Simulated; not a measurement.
LiCl (rock salt, Fm-3m), LDA (plane waves, PAW), all energies at zero smearing, with the estimated change up to a 700 eV cutoff added, with one set of potentials and settings (totals compare only within such a set). Cell of 2 atoms (1 Li, 1 Cl): -1249.477 eV.

```json
[
 {"element": "Li", "reference phase": "P6_3/mmc, 2 atoms in the cell", "E (eV/atom)": "-201.6436"},
 {"element": "Cl", "reference phase": "Cmce, 4 atoms in the cell", "E (eV/atom)": "-1044.0601"}
]
```

Formation energy per atom, worked out: (-1249.477 − 1×(-201.6436) − 1×(-1044.0601))/2 = -1.887 eV/atom (-182 kJ per mol of atoms), at 0 K, without zero-point energy or fitted corrections.

Measured, for comparison: ΔH_f (eV/atom) -2.12 [room temperature; 298 K; as given in Yubo Zhang, Daniil A. Kitchaev, Julia Yang et al., npj Computational Materials (2018), doi:10.1038/s41524-018-0065-z] against -1.89. The calculation is for a static lattice.

The cell was relaxed with LDA under the symmetry of its start; phonons on a q-mesh show no instability. The references are the lowest solids computed at this level, not always the standard phases (solids in place of the gases).

Potentials: the later of the program's two PAW sets.
